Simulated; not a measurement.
Rock-salt SrTe was calculated with HSE06 (PAW).

Numerical settings: plane-wave cutoff 460 eV, 8×8×8 k mesh, Fermi–Dirac smearing 0.01 eV, scalar-relativistic PAW data made under PBE.

Cell (relaxed at this level):

```cif
data_Sr4Te4
_chemical_formula_sum 'Sr4 Te4'
_space_group_name_H-M_alt 'Fm-3m'
_space_group_IT_number 225
_space_group_name_Hall '-F 4 2 3'
_cell_length_a 6.69516
_cell_length_b 6.69516
_cell_length_c 6.69516
_cell_angle_alpha 90.000
_cell_angle_beta 90.000
_cell_angle_gamma 90.000
loop_
_atom_site_label
_atom_site_type_symbol
_atom_site_symmetry_multiplicity
_atom_site_Wyckoff_symbol
_atom_site_fract_x
_atom_site_fract_y
_atom_site_fract_z
_atom_site_occupancy
Sr1 Sr 4 a 0.00000 0.00000 0.00000 1
Te1 Te 4 b 0.50000 0.50000 0.50000 1
```
(The calculation used a cell of 2 atoms; values per cell refer to that cell.)

Q: Estimate the smallest direct gap on the k points sampled, bulk modulus B0, Γ–Γ gap, pressure derivative B′ of the bulk modulus and band gap that the calculation returns.

A: 
* **smallest direct gap on the k points sampled**: 3.29 eV
* **bulk modulus B0**: 34.3 GPa
* **Γ–Γ gap**: 3.62 eV
* **pressure derivative B′ of the bulk modulus**: 4.2
* **band gap**: 2.48 eV (on the SCF k mesh)

Measured, for comparison: bulk modulus 39.5 GPa (temperature not stated, not corrected to a static lattice; as tabulated in Roshan et al. (2021), arXiv:2110.13857). Computed (rounded) less measured: bulk modulus -13 %.

Spin–orbit coupling is not included; with these elements it can move the gap by several tenths of an eV or more.

The computed numbers hold no vibrational or temperature effects.

The result took about 24 core-minutes (a rough figure).
